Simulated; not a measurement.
# CHAl (singlet): trial inputs and their diagnosis at distance Al1–C2 = 1.483 Å

3 inputs are run for CHAl (singlet) as typed; the log has to tell whether the result can be used and what must change.

Computed with an electronic-structure code, Gaussian basis. Level: the settings change from run to run.

21 further runs of the same task are left out: 1 for a known fault of the program, 18 that didn't finish, 2 set aside as unsound or not needed.

### Step 1. What is computed

The geometry derives from a PBE0/def2-TZVP stationary point (not a proven minimum). One bond is set to the value named and the two fragments are kept rigid.

3 atoms, charge 0, spin multiplicity 1.

Atoms are counted from 1 here; the program's logs count them from 0.

Bond lengths: Al1–C2 1.483 Å, C2–H3 1.096 Å. Angles: Al1–C2–H3 134.6°.

As a file:

```
Al    0.00000    0.02343    0.50189
C     0.00000   -0.10366   -0.97566
H     0.00000    0.60803   -1.80891
```

### Step 2. Try 1

Input file in.yaml:

```yaml
crystal:
  periodic: [false, false, false]
  atoms:
    - {symbol: Al, position_ang: [0.000000, 0.023432, 0.501885]}
    - {symbol: C, position_ang: [0.000000, -0.103664, -0.975659]}
    - {symbol: H, position_ang: [0.000000, 0.608032, -1.808910]}
basis:
  gaussian: {orbitals: def2-SVPD, point_charges: [{charge: -1.00, position_ang: [3.724, -0.598, -0.794]}]}
correlation: {method: sc_nevpt2, electrons: valence, active_space: {window: {electrons: 2, orbitals: 2}, states: [{multiplicity: 1, weights: [-1, 1]}]}}
accuracy: high
```

Command:

```
$ dft run in.yaml --threads 1 --pin off --events-out ev --progress --plain --max-ram 2393MiB
```

Standard output:

```text
Error: set 0 asks for 2 states and needs as many positive weights; it has [-1.0, 1.0]
```

Wall time 0.03 s (1 thread of Arm Neoverse N1, shared host).

Diagnosis: The run was refused. The list of states asked for (weights, spin or count) can't be met. To mend it, mend what the message names.

### Step 3. Try 2

Input file in.yaml:

```yaml
crystal:
  periodic: [false, false, false]
  atoms:
    - {symbol: Al, position_ang: [0.000000, 0.023432, 0.501885]}
    - {symbol: C, position_ang: [0.000000, -0.103664, -0.975659]}
    - {symbol: H, position_ang: [0.000000, 0.608032, -1.808910]}
basis:
  gaussian: {orbitals: def2-SVP}
magnetization: {spin_polarized: false}
hamiltonian: {pseudopotentials: {relativity: none}}
correlation: {method: sc_nevpt2, electrons: outside_noble_gas}
output: {forces: true}
```

The command is unchanged.

Standard output:

```text
Error: this correlation method needs an active space: name one as the reference
```

Wall time 0.03 s (1 thread of Arm Neoverse N1, shared host).

What is wrong: The run was refused. This method needs an active space and has none. To mend it, add an active_space block.

### Step 4. Try 3

Input file in.yaml:

```yaml
crystal:
  periodic: [false, false, false]
  atoms:
    - {symbol: Al, position_ang: [0.300000, -0.053664, -0.975659]}
    - {symbol: C, position_ang: [0.000000, -0.103664, -0.975659]}
    - {symbol: H, position_ang: [0.000000, 0.608032, -1.808910]}
basis:
  gaussian: {orbitals: "6-31++G**"}
magnetization: {spin_polarized: true, initial_magnetization: 0}
correlation: {method: ccsdt, electrons: outside_noble_gas}
```

Launched as before.

Standard output (excerpt; [...] marks lines left out):

```text
Functional definition: HF
  name "HF"
  cite "Fock, Z. Phys. 61, 126 (1930) doi:10.1007/BF01340294"
  parent pbe
[...]
721 factors; integrals over basis functions are off by at most 1.8e-7 eV
[...]
a density is far from that of the atoms, so the factors are made again for it
822 factors; integrals over basis functions are off by at most 5.6e-8 eV
[...]
mean field -6714.42456373 eV, -246.7505515165 hartree, gradient 2.9e-6 eV, S^2 0.000000; 1 other end points of the search recorded, 0 dependent functions left out
6 core orbitals not correlated: weight in the atoms' cores, before any rotation towards them, 0.612 or more for the frozen orbitals, at most 0.259 for the correlated occupied ones
reference -6714.42456373 eV, -246.7505515165 hartree; 4, 4 occupied and 38, 38 virtual orbitals, 822 factors
second order -3.84734356 eV of doubles, -0.00000000 eV of singles
cycle   1  -4.29049068 eV  change   -4.4e-1 eV  update   5.2e-2
[...]
cycle  13  -4.55890235 eV  change   -4.6e-7 eV  update   1.4e-7
Total energy: -6718.98346608 eV, -246.9180880877 hartree
```

It took 13 s on 1 thread of Arm Neoverse N1, shared host.

What is wrong: The run converged, which proves nothing about the input. One atom lies on top of another. The shortest distance is 0.30 Å, against 1.10 Å in the geometry of step 1. Its energy belongs to another geometry. Cure: restore its position.

### Step 5. Summary

```
try                   level      ended                                                               cause    time
  1   NEVPT2(2,2)/def2-SVPD    refused  the list of states asked for (weights, spin or count) can't be met  0.03 s
  2    'sc_nevpt2'/def2-SVP    refused                      this method needs an active space and has none  0.03 s
  3  CCSDT on UHF/6-31++G**  converged                                     one atom lies on top of another    13 s
```

2 refused, 1 converged. The input that converges on a wrong geometry or spin is the dangerous one: no error points at it, so geometry and ⟨S²⟩ have to be checked.
